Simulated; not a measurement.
InAs:
```
CELL_PARAMETERS angstrom
      0.00000     3.09334     3.09334
      3.09334     0.00000     3.09334
      3.09334     3.09334     0.00000
ATOMIC_POSITIONS crystal
  In 0.25000 0.25000 0.25000
  As 0.00000 0.00000 0.00000
```

Relaxed with PBE. Special points in fractions of this cell's reciprocal vectors: Γ (0.000, 0.000, 0.000); X (0.500, 0.000, 0.500); U (0.625, 0.250, 0.625); K (0.375, 0.375, 0.750); L (0.500, 0.500, 0.500); W (0.500, 0.250, 0.750).

### Question
List the band energies nearest the Fermi level at these points for plane-wave PAW PBE.

### Answer
In eV from the Fermi level; about four levels below and three above (degenerate sets whole), none deeper than 8.9 eV; points with the same levels are listed once.

| k | below | above |
|---|---|---|
| Γ | -0.56 -0.02 -0.02 -0.02 | 3.87 3.87 3.87 |
| X | -5.56 -2.11 -2.11 | 1.65 2.03 8.74 |
| U | -5.44 -2.97 -1.77 | 2.11 4.10 7.01 |
| L | -5.44 -0.91 -0.91 | 0.80 4.63 4.63 |
| W | -5.44 -2.69 -2.59 | 3.90 4.26 4.80 |

Space group F-43m (zinc blende). The PBE relaxation kept the symmetry of its start. The measured gap is 0.44 eV (E0, Γ; static lattice; as given in arXiv:2302.06325), which this level misses. The Fermi level of a semimetal is unsure by some 0.05 eV on such meshes. Spin–orbit coupling is left out wherever it is not named.

Potentials: the earlier of the program's two PAW sets.
